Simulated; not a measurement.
# CH3+ (singlet): from Hartree-Fock to the top rungs at distance C1–H4 = 1.093 Å, cc-pVDZ

Aim: climb from Hartree-Fock through coupled cluster and multireference methods for CH3+ (singlet) at one geometry and basis, and see what each rung misses.

Program: an electronic-structure code, Gaussian basis. Level of theory: cc-pVDZ, core rule «outside noble gas», up to 1 orbitals frozen. These are calculated values, not measurements.

Plan: UHF; CCSD(T) on RHF; BCCD(T) on RHF; CISD; CCSDT(Q) on RHF; CCSDTQ on RHF; CASSCF and MRCISD+Q, 2 electrons in 2 orbitals; CASSCF and NEVPT2, 2 electrons in 2 orbitals; CASSCF and MRCISD+Q, 6 electrons in 7 orbitals; CASSCF and MRCISD+Q(relaxed), 6 electrons in 7 orbitals; CASSCF and NEVPT2, 6 electrons in 7 orbitals; Full CI.

13 further runs of the same task are left out: 6 that didn't finish, 7 set aside as unsound or not needed.

## Step 1: The system

The geometry derives from a PBE0/def2-TZVP stationary point (not a proven minimum). One bond is set to the value named and the two fragments are kept rigid.

4 atoms, charge 1, spin multiplicity 1.

Atoms are counted from 1 here; the program's logs count them from 0.

Bond lengths: C1–H2 1.093 Å, C1–H3 1.093 Å, C1–H4 1.093 Å. Angles: H2–C1–H3 120.0°, H2–C1–H4 120.0°, H3–C1–H4 120.0°.

In the tables R marks a restricted determinant and U an unrestricted one; 'valence' is the active space of 6 electrons in 7 orbitals; 'pair' is the active space of 2 electrons in 2 orbitals; energies count from the table's Hartree-Fock row.

## Step 2: UHF

in.yaml reads:

```yaml
crystal:
  periodic: [false, false, false]
  atoms:
    - {symbol: C, position_ang: [0.000000, 0.000000, 0.000000]}
    - {symbol: H, position_ang: [1.093152, 0.013897, -0.000233]}
    - {symbol: H, position_ang: [-0.558612, 0.939744, -0.002802]}
    - {symbol: H, position_ang: [-0.534540, -0.953642, 0.003036]}
basis:
  gaussian: {orbitals: cc-pVDZ}
total_charge: 1
magnetization: {spin_polarized: true, initial_magnetization: 0}
hamiltonian: {xc: hf}
output: {orbitals: {seedname: orbitals}}
```

On the command line:

```bash
> dft run in.yaml --threads 1 --pin off --events-out ev --progress --plain --max-ram 2393MiB
```

The program printed:

```text
Functional definition: HF
  name "HF"
  cite "Fock, Z. Phys. 61, 126 (1930) doi:10.1007/BF01340294"
  parent pbe
  exchange = exact_x
  correlation = 0
259 factors; integrals over basis functions are off by at most 1.5e-3 eV
mean field evaluation 1: about -1067.2359 eV, gradient 8.7e0 eV
mean field evaluation 2: about -1067.2349 eV, gradient 8.7e0 eV
mean field evaluation 4: about -1067.6572 eV, gradient 4.1e-1 eV
mean field evaluation 8: about -1067.6584 eV, gradient 3.2e-6 eV
mean field -1067.65841048 eV, -39.2357229004 hartree, gradient 3.1e-6 eV, S^2 0.000000; 0 other end points of the search recorded, 0 dependent functions left out
reference -1067.65841048 eV, -39.2357229004 hartree; 4, 4 occupied and 25, 25 virtual orbitals, 259 factors
Total energy: -1067.65841048 eV, -39.2357229004 hartree
```

Run time: 0.12 s. Hardware: 1 thread of Intel Xeon Platinum 8488C, shared host.

From the report: ⟨S²⟩ of the determinant 0.000 (pure singlet: 0.00).

The unrestricted search falls back on the restricted solution.

## Step 3: CCSD(T) on RHF

in.yaml: that of step 2 with these lines changed.

```diff
@@ -10,4 +10,4 @@
 total_charge: 1
-magnetization: {spin_polarized: true, initial_magnetization: 0}
-hamiltonian: {xc: hf}
-output: {orbitals: {seedname: orbitals}}
+magnetization: {spin_polarized: false}
+correlation: {method: ccsd_t, electrons: outside_noble_gas}
+output: {forces: true}
```

Launched as before.

The program printed:

```text
Functional definition: HF
  name "HF"
  cite "Fock, Z. Phys. 61, 126 (1930) doi:10.1007/BF01340294"
  parent pbe
  exchange = exact_x
  correlation = 0
259 factors; integrals over basis functions are off by at most 1.5e-3 eV
mean field evaluation 1: about -1067.2359 eV, gradient 1.2e1 eV
mean field evaluation 2: about -1067.2349 eV, gradient 1.2e1 eV
mean field evaluation 4: about -1067.6572 eV, gradient 5.9e-1 eV
mean field evaluation 8: about -1067.6584 eV, gradient 4.3e-7 eV
mean field -1067.65841048 eV, -39.2357229004 hartree, gradient 8.9e-7 eV, S^2 0.000000; 0 other end points of the search recorded, 0 dependent functions left out
1 core orbitals not correlated: weight in the atoms' cores, before any rotation towards them, 1.000 or more for the frozen orbitals, at most 0.000 for the correlated occupied ones
reference -1067.65841048 eV, -39.2357229004 hartree; 3, 3 occupied and 25, 25 virtual orbitals, 259 factors
second order -2.88422935 eV of doubles, -0.00000000 eV of singles
cycle   1  -3.36993330 eV  change   -4.9e-1 eV  update   4.0e-2
cycle   2  -3.52630865 eV  change   -1.6e-1 eV  update   1.3e-2
cycle   3  -3.52920090 eV  change   -2.9e-3 eV  update   2.0e-3
cycle   4  -3.52935358 eV  change   -1.5e-4 eV  update   2.7e-4
cycle   5  -3.52932499 eV  change    2.9e-5 eV  update   6.8e-5
cycle   6  -3.52932868 eV  change   -3.7e-6 eV  update   1.9e-5
cycle   7  -3.52933376 eV  change   -5.1e-6 eV  update   5.9e-6
perturbative correction -0.05014591 eV, -0.0018428284 hartree
the calculation of the forces begins
mean field evaluation 16: about -1067.6597 eV, gradient 1.7e-2 eV
Total energy: -1071.23789016 eV, -39.3672663522 hartree
Atom 0 at     0.000000     0.000000     0.000000 Å, force    -0.000003    -0.000000     0.000000 eV/Å
Atom 1 at     1.093152     0.013897    -0.000233 Å, force     0.426542     0.005423    -0.000091 eV/Å
Atom 2 at    -0.558612     0.939744    -0.002802 Å, force    -0.217966     0.366680    -0.001093 eV/Å
Atom 3 at    -0.534540    -0.953642     0.003036 Å, force    -0.208573    -0.372103     0.001184 eV/Å
Dipole moment:    -0.000000     0.000000    -0.000000 e Å
```

It took 0.24 s on 1 thread of Intel Xeon Platinum 8488C, shared host.

From the report: correlation -3.5795 eV; T1 0.004; largest double amplitude 0.06.

## Step 4: BCCD(T) on RHF

in.yaml: that of step 3 with these lines changed.

```diff
@@ -11,3 +11,2 @@
 magnetization: {spin_polarized: false}
-correlation: {method: ccsd_t, electrons: outside_noble_gas}
-output: {forces: true}
+correlation: {method: bccd_t, electrons: outside_noble_gas}
```

The command is unchanged.

The program printed:

```text
Functional definition: HF
  name "HF"
  cite "Fock, Z. Phys. 61, 126 (1930) doi:10.1007/BF01340294"
  parent pbe
  exchange = exact_x
  correlation = 0
259 factors; integrals over basis functions are off by at most 1.5e-3 eV
mean field evaluation 1: about -1067.2359 eV, gradient 1.2e1 eV
mean field evaluation 2: about -1067.2349 eV, gradient 1.2e1 eV
mean field evaluation 4: about -1067.6572 eV, gradient 5.9e-1 eV
mean field evaluation 8: about -1067.6584 eV, gradient 4.3e-7 eV
mean field -1067.65841048 eV, -39.2357229004 hartree, gradient 8.9e-7 eV, S^2 0.000000; 0 other end points of the search recorded, 0 dependent functions left out
1 core orbitals not correlated: weight in the atoms' cores, before any rotation towards them, 1.000 or more for the frozen orbitals, at most 0.000 for the correlated occupied ones
reference -1067.65841048 eV, -39.2357229004 hartree; 3, 3 occupied and 25, 25 virtual orbitals, 259 factors
second order -2.88422935 eV of doubles, -0.00000000 eV of singles
cycle   1  -3.37191135 eV  change   -4.9e-1 eV  update   4.0e-2
cycle   2  -3.52552396 eV  change   -1.5e-1 eV  update   1.3e-2
cycle   3  -3.52839871 eV  change   -2.9e-3 eV  update   2.0e-3
cycle   4  -3.52855227 eV  change   -1.5e-4 eV  update   2.7e-4
cycle   5  -3.52853465 eV  change    1.8e-5 eV  update   6.8e-5
cycle   6  -3.52853503 eV  change   -3.8e-7 eV  update   1.8e-5
cycle   7  -3.52853946 eV  change   -4.4e-6 eV  update   5.6e-6
perturbative correction -0.05093689 eV, -0.0018718963 hartree
Total energy: -1071.23788683 eV, -39.3672662300 hartree
```

Wall time 0.21 s (1 thread of Intel Xeon Platinum 8488C, shared host).

From the report: correlation -3.5795 eV; largest double amplitude 0.06.

## Step 5: CISD

in.yaml: that of step 4 with these lines changed.

```diff
@@ -10,3 +10,2 @@
 total_charge: 1
-magnetization: {spin_polarized: false}
-correlation: {method: bccd_t, electrons: outside_noble_gas}
+correlation: {active_space: {ras: {orbitals: [3, 0, 25], electrons: 6, max_holes: 2, max_particles: 2}, fixed_orbitals: true}}
```

Same command.

The program printed:

```text
Functional definition: HF
  name "HF"
  cite "Fock, Z. Phys. 61, 126 (1930) doi:10.1007/BF01340294"
  parent pbe
  exchange = exact_x
  correlation = 0
259 factors; integrals over basis functions are off by at most 1.5e-3 eV
mean field evaluation 1: about -1067.2359 eV, gradient 1.2e1 eV
mean field evaluation 2: about -1067.2349 eV, gradient 1.2e1 eV
mean field evaluation 4: about -1067.6572 eV, gradient 5.9e-1 eV
mean field evaluation 8: about -1067.6584 eV, gradient 4.3e-7 eV
mean field -1067.65841048 eV, -39.2357229004 hartree, gradient 8.9e-7 eV, S^2 0.000000; 0 other end points of the search recorded, 0 dependent functions left out
reference -1067.65841048 eV, -39.2357229004 hartree; 4, 4 occupied and 25, 25 virtual orbitals, 259 factors
state -1071.08958289 eV, -39.3618161606 hartree
Total energy: -1071.08958289 eV, -39.3618161606 hartree
```

It took 0.42 s on 1 thread of Intel Xeon Platinum 8488C, shared host.

From the report: 2,272 determinants.

## Step 6: CCSDT(Q) on RHF

in.yaml: that of step 5 with these lines changed.

```diff
@@ -10,2 +10,3 @@
 total_charge: 1
-correlation: {active_space: {ras: {orbitals: [3, 0, 25], electrons: 6, max_holes: 2, max_particles: 2}, fixed_orbitals: true}}
+magnetization: {spin_polarized: false}
+correlation: {method: ccsdt_q, electrons: outside_noble_gas}
```

The command is unchanged.

The program printed:

```text
Functional definition: HF
  name "HF"
  cite "Fock, Z. Phys. 61, 126 (1930) doi:10.1007/BF01340294"
  parent pbe
  exchange = exact_x
  correlation = 0
512 factors; integrals over basis functions are off by at most 2.0e-7 eV
mean field evaluation 1: about -1067.2359 eV, gradient 1.2e1 eV
mean field evaluation 2: about -1067.2349 eV, gradient 1.2e1 eV
mean field evaluation 4: about -1067.6572 eV, gradient 5.9e-1 eV
mean field evaluation 8: about -1067.6584 eV, gradient 4.3e-7 eV
mean field -1067.65841247 eV, -39.2357229735 hartree, gradient 8.9e-7 eV, S^2 0.000000; 0 other end points of the search recorded, 0 dependent functions left out
1 core orbitals not correlated: weight in the atoms' cores, before any rotation towards them, 1.000 or more for the frozen orbitals, at most 0.000 for the correlated occupied ones
reference -1067.65841247 eV, -39.2357229735 hartree; 3, 3 occupied and 25, 25 virtual orbitals, 512 factors
second order -2.88424246 eV of doubles, -0.00000000 eV of singles
cycle   1  -3.36992127 eV  change   -4.9e-1 eV  update   4.2e-2
cycle   2  -3.58531456 eV  change   -2.2e-1 eV  update   1.5e-2
cycle   3  -3.58824372 eV  change   -2.9e-3 eV  update   2.6e-3
cycle   4  -3.58904793 eV  change   -8.0e-4 eV  update   7.6e-4
cycle   5  -3.58895509 eV  change    9.3e-5 eV  update   2.6e-4
cycle   6  -3.58893868 eV  change    1.6e-5 eV  update   9.7e-5
cycle   7  -3.58902407 eV  change   -8.5e-5 eV  update   3.4e-5
cycle   8  -3.58901375 eV  change    1.0e-5 eV  update   7.6e-6
cycle   9  -3.58900746 eV  change    6.3e-6 eV  update   2.0e-6
cycle  10  -3.58900800 eV  change   -5.4e-7 eV  update   5.0e-7
perturbative correction -0.00154866 eV, -0.0000569123 hartree
Total energy: -1071.24896913 eV, -39.3676734969 hartree
```

Run time: 0.6 s. Hardware: 1 thread of Intel Xeon Platinum 8488C, shared host.

From the report: correlation -3.5906 eV; T1 0.004; largest double amplitude 0.06.

## Step 7: CCSDTQ on RHF

in.yaml: that of step 6 with these lines changed.

```diff
@@ -11,2 +11,2 @@
 magnetization: {spin_polarized: false}
-correlation: {method: ccsdt_q, electrons: outside_noble_gas}
+correlation: {method: ccsdtq, electrons: outside_noble_gas}
```

Same command.

The program printed:

```text
Functional definition: HF
  name "HF"
  cite "Fock, Z. Phys. 61, 126 (1930) doi:10.1007/BF01340294"
  parent pbe
  exchange = exact_x
  correlation = 0
512 factors; integrals over basis functions are off by at most 2.0e-7 eV
mean field evaluation 1: about -1067.2359 eV, gradient 1.2e1 eV
mean field evaluation 2: about -1067.2349 eV, gradient 1.2e1 eV
mean field evaluation 4: about -1067.6572 eV, gradient 5.9e-1 eV
mean field evaluation 8: about -1067.6584 eV, gradient 4.3e-7 eV
mean field -1067.65841247 eV, -39.2357229735 hartree, gradient 8.9e-7 eV, S^2 0.000000; 0 other end points of the search recorded, 0 dependent functions left out
1 core orbitals not correlated: weight in the atoms' cores, before any rotation towards them, 1.000 or more for the frozen orbitals, at most 0.000 for the correlated occupied ones
reference -1067.65841247 eV, -39.2357229735 hartree; 3, 3 occupied and 25, 25 virtual orbitals, 512 factors
second order -2.88424246 eV of doubles, -0.00000000 eV of singles
cycle   1  -3.36992127 eV  change   -4.9e-1 eV  update   4.2e-2
cycle   2  -3.58916548 eV  change   -2.2e-1 eV  update   1.6e-2
cycle   3  -3.58848546 eV  change    6.8e-4 eV  update   2.7e-3
cycle   4  -3.59065679 eV  change   -2.2e-3 eV  update   9.0e-4
cycle   5  -3.59085448 eV  change   -2.0e-4 eV  update   3.0e-4
cycle   6  -3.59072516 eV  change    1.3e-4 eV  update   1.1e-4
cycle   7  -3.59079809 eV  change   -7.3e-5 eV  update   4.1e-5
cycle   8  -3.59080075 eV  change   -2.7e-6 eV  update   1.2e-5
cycle   9  -3.59079529 eV  change    5.5e-6 eV  update   4.1e-6
cycle  10  -3.59079472 eV  change    5.7e-7 eV  update   1.1e-6
cycle  11  -3.59079458 eV  change    1.4e-7 eV  update   3.4e-7
Total energy: -1071.24920705 eV, -39.3676822404 hartree
```

Run time: 5.5 s. Hardware: 1 thread of Intel Xeon Platinum 8488C, shared host.

From the report: correlation -3.5908 eV; T1 0.004; largest double amplitude 0.06.

## Step 8: CASSCF and MRCISD+Q, 2 electrons in 2 orbitals

in.yaml: that of step 7 with these lines changed.

```diff
@@ -10,3 +10,2 @@
 total_charge: 1
-magnetization: {spin_polarized: false}
-correlation: {method: ccsdtq, electrons: outside_noble_gas}
+correlation: {method: fic_mrcisd_q, electrons: outside_noble_gas, active_space: {window: {electrons: 2, orbitals: 2}}}
```

Same command.

The program printed:

```text
Functional definition: HF
  name "HF"
  cite "Fock, Z. Phys. 61, 126 (1930) doi:10.1007/BF01340294"
  parent pbe
  exchange = exact_x
  correlation = 0
259 factors; integrals over basis functions are off by at most 1.5e-3 eV
mean field evaluation 1: about -1067.2359 eV, gradient 1.2e1 eV
mean field evaluation 2: about -1067.2349 eV, gradient 1.2e1 eV
mean field evaluation 4: about -1067.6572 eV, gradient 5.9e-1 eV
mean field evaluation 8: about -1067.6584 eV, gradient 4.3e-7 eV
mean field -1067.65841048 eV, -39.2357229004 hartree, gradient 8.9e-7 eV, S^2 0.000000; 0 other end points of the search recorded, 0 dependent functions left out
reference -1067.65841048 eV, -39.2357229004 hartree; 4, 4 occupied and 25, 25 virtual orbitals, 259 factors
state -1068.08426687 eV, -39.2513728340 hartree
contracted CI cycle   1: correlation 0.00000000 eV, 0.0000000000 hartree, residual 1.53e1 eV
contracted CI cycle   2: correlation -2.94242319 eV, -0.1081320577 hartree, residual 2.65e0 eV
contracted CI cycle   3: correlation -3.03161867 eV, -0.1114099311 hartree, residual 6.27e-1 eV
contracted CI cycle   4: correlation -3.03713778 eV, -0.1116127548 hartree, residual 1.66e-1 eV
contracted CI cycle   5: correlation -3.03763634 eV, -0.1116310766 hartree, residual 6.93e-2 eV
contracted CI cycle   6: correlation -3.03773315 eV, -0.1116346342 hartree, residual 2.77e-2 eV
contracted CI cycle   7: correlation -3.03774479 eV, -0.1116350620 hartree, residual 8.64e-3 eV
contracted CI cycle   8: correlation -3.03774591 eV, -0.1116351031 hartree, residual 2.82e-3 eV
contracted CI cycle   9: correlation -3.03774603 eV, -0.1116351074 hartree, residual 7.79e-4 eV
state -1068.08426687 eV, -39.2513728340 hartree; corrected -1071.26113418 eV, -39.3681205542 hartree
Total energy: -1071.26113418 eV, -39.3681205542 hartree
```

Run time: 0.33 s. Hardware: 1 thread of Intel Xeon Platinum 8488C, shared host.

From the report: 4 determinants; active occupations 1.98, 0.02.

## Step 9: CASSCF and NEVPT2, 2 electrons in 2 orbitals

in.yaml: that of step 8 with these lines changed.

```diff
@@ -10,2 +10,2 @@
 total_charge: 1
-correlation: {method: fic_mrcisd_q, electrons: outside_noble_gas, active_space: {window: {electrons: 2, orbitals: 2}}}
+correlation: {method: sc_nevpt2, electrons: outside_noble_gas, active_space: {window: {electrons: 2, orbitals: 2}}}
```

The command is unchanged.

The program printed:

```text
Functional definition: HF
  name "HF"
  cite "Fock, Z. Phys. 61, 126 (1930) doi:10.1007/BF01340294"
  parent pbe
  exchange = exact_x
  correlation = 0
259 factors; integrals over basis functions are off by at most 1.5e-3 eV
mean field evaluation 1: about -1067.2359 eV, gradient 1.2e1 eV
mean field evaluation 2: about -1067.2349 eV, gradient 1.2e1 eV
mean field evaluation 4: about -1067.6572 eV, gradient 5.9e-1 eV
mean field evaluation 8: about -1067.6584 eV, gradient 4.3e-7 eV
mean field -1067.65841048 eV, -39.2357229004 hartree, gradient 8.9e-7 eV, S^2 0.000000; 0 other end points of the search recorded, 0 dependent functions left out
reference -1067.65841048 eV, -39.2357229004 hartree; 4, 4 occupied and 25, 25 virtual orbitals, 259 factors
state -1068.08426687 eV, -39.2513728340 hartree
state -1068.08426687 eV, -39.2513728340 hartree; corrected -1070.55847424 eV, -39.3422982777 hartree
Total energy: -1070.55847424 eV, -39.3422982777 hartree
```

Run time: 0.21 s. Hardware: 1 thread of Intel Xeon Platinum 8488C, shared host.

From the report: 4 determinants; active occupations 1.98, 0.02.

## Step 10: CASSCF and MRCISD+Q, 6 electrons in 7 orbitals

in.yaml: that of step 9 with these lines changed.

```diff
@@ -10,2 +10,2 @@
 total_charge: 1
-correlation: {method: sc_nevpt2, electrons: outside_noble_gas, active_space: {window: {electrons: 2, orbitals: 2}}}
+correlation: {method: fic_mrcisd_q, electrons: outside_noble_gas, active_space: {window: {electrons: 6, orbitals: 7}, shells: [{species: C, l: s, shell: 2}, {species: C, l: p, shell: 2}, {species: H, l: s, shell: 1}]}}
```

The command is unchanged.

The program printed:

```text
Functional definition: HF
  name "HF"
  cite "Fock, Z. Phys. 61, 126 (1930) doi:10.1007/BF01340294"
  parent pbe
  exchange = exact_x
  correlation = 0
512 factors; integrals over basis functions are off by at most 2.0e-7 eV
mean field evaluation 1: about -1067.2359 eV, gradient 1.2e1 eV
mean field evaluation 2: about -1067.2349 eV, gradient 1.2e1 eV
mean field evaluation 4: about -1067.6572 eV, gradient 5.9e-1 eV
mean field evaluation 8: about -1067.6584 eV, gradient 4.3e-7 eV
mean field -1067.65841247 eV, -39.2357229735 hartree, gradient 8.9e-7 eV, S^2 0.000000; 0 other end points of the search recorded, 0 dependent functions left out
reference -1067.65841247 eV, -39.2357229735 hartree; 4, 4 occupied and 25, 25 virtual orbitals, 512 factors
state -1069.41725667 eV, -39.3003593055 hartree
contracted CI cycle   1: correlation 0.00000000 eV, 0.0000000000 hartree, residual 1.19e1 eV
contracted CI cycle   2: correlation -1.68383379 eV, -0.0618797503 hartree, residual 2.66e0 eV
contracted CI cycle   3: correlation -1.76648150 eV, -0.0649169976 hartree, residual 6.19e-1 eV
contracted CI cycle   4: correlation -1.77097310 eV, -0.0650820610 hartree, residual 1.69e-1 eV
contracted CI cycle   5: correlation -1.77128164 eV, -0.0650933997 hartree, residual 4.47e-2 eV
contracted CI cycle   6: correlation -1.77130400 eV, -0.0650942215 hartree, residual 1.16e-2 eV
contracted CI cycle   7: correlation -1.77130533 eV, -0.0650942703 hartree, residual 2.91e-3 eV
contracted CI cycle   8: correlation -1.77130543 eV, -0.0650942738 hartree, residual 7.78e-4 eV
state -1069.41725667 eV, -39.3003593055 hartree; corrected -1071.23297638 eV, -39.3670857743 hartree
Total energy: -1071.23297638 eV, -39.3670857743 hartree
Checks for a lower state left out: starts, orbital_swaps
```

It took 1.2 s on 1 thread of Intel Xeon Platinum 8488C, shared host.

From the report: 321 determinants; active occupations 1.98, 1.98, 1.97, 0.02, 0.02, 0.02, 0.01.

## Step 11: CASSCF and MRCISD+Q(relaxed), 6 electrons in 7 orbitals

in.yaml reads:

```yaml
crystal:
  periodic: [false, false, false]
  atoms:
    - {symbol: C, position_ang: [0.000000, 0.000000, 0.000000]}
    - {symbol: H, position_ang: [1.093152, 0.013897, -0.000233]}
    - {symbol: H, position_ang: [-0.558612, 0.939744, -0.002802]}
    - {symbol: H, position_ang: [-0.534540, -0.953642, 0.003036]}
basis:
  gaussian: {orbitals: cc-pVDZ}
total_charge: 1
correlation: {method: fic_mrcisd_q_relaxed, electrons: outside_noble_gas, active_space: {window: {electrons: 6, orbitals: 7}, shells: [{species: C, l: s, shell: 2}, {species: C, l: p, shell: 2}, {species: H, l: s, shell: 1}]}}
```

Same command.

The program printed:

```text
Functional definition: HF
  name "HF"
  cite "Fock, Z. Phys. 61, 126 (1930) doi:10.1007/BF01340294"
  parent pbe
  exchange = exact_x
  correlation = 0
512 factors; integrals over basis functions are off by at most 2.0e-7 eV
mean field evaluation 1: about -1067.2359 eV, gradient 1.2e1 eV
mean field evaluation 2: about -1067.2349 eV, gradient 1.2e1 eV
mean field evaluation 4: about -1067.6572 eV, gradient 5.9e-1 eV
mean field evaluation 8: about -1067.6584 eV, gradient 4.3e-7 eV
mean field -1067.65841247 eV, -39.2357229735 hartree, gradient 8.9e-7 eV, S^2 0.000000; 0 other end points of the search recorded, 0 dependent functions left out
reference -1067.65841247 eV, -39.2357229735 hartree; 4, 4 occupied and 25, 25 virtual orbitals, 512 factors
state -1069.41725667 eV, -39.3003593055 hartree
contracted CI cycle   1: correlation 0.00000000 eV, 0.0000000000 hartree, residual 1.19e1 eV
contracted CI cycle   2: correlation -1.68383379 eV, -0.0618797503 hartree, residual 2.85e0 eV
contracted CI cycle   3: correlation -1.78105667 eV, -0.0654526255 hartree, residual 1.02e0 eV
contracted CI cycle   4: correlation -1.79380851 eV, -0.0659212468 hartree, residual 4.84e-1 eV
contracted CI cycle   5: correlation -1.79676274 eV, -0.0660298127 hartree, residual 2.21e-1 eV
contracted CI cycle   6: correlation -1.79736134 eV, -0.0660518108 hartree, residual 8.68e-2 eV
contracted CI cycle   7: correlation -1.79745193 eV, -0.0660551401 hartree, residual 3.19e-2 eV
contracted CI cycle   8: correlation -1.79746511 eV, -0.0660556245 hartree, residual 1.36e-2 eV
contracted CI cycle   9: correlation -1.79746809 eV, -0.0660557340 hartree, residual 6.77e-3 eV
contracted CI cycle  10: correlation -1.79746869 eV, -0.0660557560 hartree, residual 2.72e-3 eV
contracted CI cycle  11: correlation -1.79746877 eV, -0.0660557590 hartree, residual 8.99e-4 eV
state -1069.41725667 eV, -39.3003593055 hartree; corrected -1071.26176260 eV, -39.3681436482 hartree
Total energy: -1071.26176260 eV, -39.3681436482 hartree
Checks for a lower state left out: starts, orbital_swaps
```

It took 1.4 s on 1 thread of Intel Xeon Platinum 8488C, shared host.

From the report: 321 determinants; active occupations 1.98, 1.98, 1.97, 0.02, 0.02, 0.02, 0.01.

[end of part 1 of 2]
